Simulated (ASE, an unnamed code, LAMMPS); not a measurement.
fcc Pd: properties by level of theory

Reference values: elastic constant C11 234 GPa (measured, 0 K, extrapolated to 0 K; zero-point effects included; as tabulated in Malica and Corso (2021), arXiv:2109.00459); elastic constant C44 71.2 GPa (measured, 0 K, extrapolated to 0 K; zero-point effects included; as tabulated in Malica and Corso (2021), arXiv:2109.00459).

```csv
level (code),elastic constant C11 (GPa),elastic constant C44 (GPa)
EMT (ASE),216,73.4
Lennard-Jones jacobson2022 (LAMMPS),485,278
MEAM library.meam-Pd (LAMMPS),234,71.3
Morse jacobson2022 (LAMMPS),244,160
PBEsol (unnamed code),243,74.3
r²SCAN (unnamed code),213,60.1
```

Differences from the reference values (errors of the level alone only where the reference is corrected to a static lattice):

```tsv
level	elastic constant C11 (%)	elastic constant C44 (%)
EMT	-7.7	+3.1
Lennard-Jones jacobson2022	+107	+290
MEAM library.meam-Pd	0.0	+0.1
Morse jacobson2022	+4.3	+125
PBEsol	+3.8	+4.4
r²SCAN	-9.0	-15.6
```

Nearest: elastic constant C11, PBEsol; elastic constant C44, PBEsol. Empirical potentials aren't ranked on values they can be fitted to.

Empirical potentials (EMT, Lennard-Jones jacobson2022, MEAM library.meam-Pd, Morse jacobson2022) are fitted to chosen data, which need not cover the solid at hand: agreement can be built in, and what lay outside the fit can be far off.

The unnamed code's density-functional and Hartree–Fock values are scalar-relativistic unless marked +SOC, with PAW data made under PBE.

Unless a cell is named, each level is at its own relaxed cell (EMT 14.59, Lennard-Jones jacobson2022 14.59, MEAM library.meam-Pd 14.72, Morse jacobson2022 14.61, PBEsol 14.55, r²SCAN 14.93 Å³/atom).

Differences are worked out from the printed values.

The computed numbers hold no vibrational or temperature effects.

The unnamed code is a program for electronic structure.
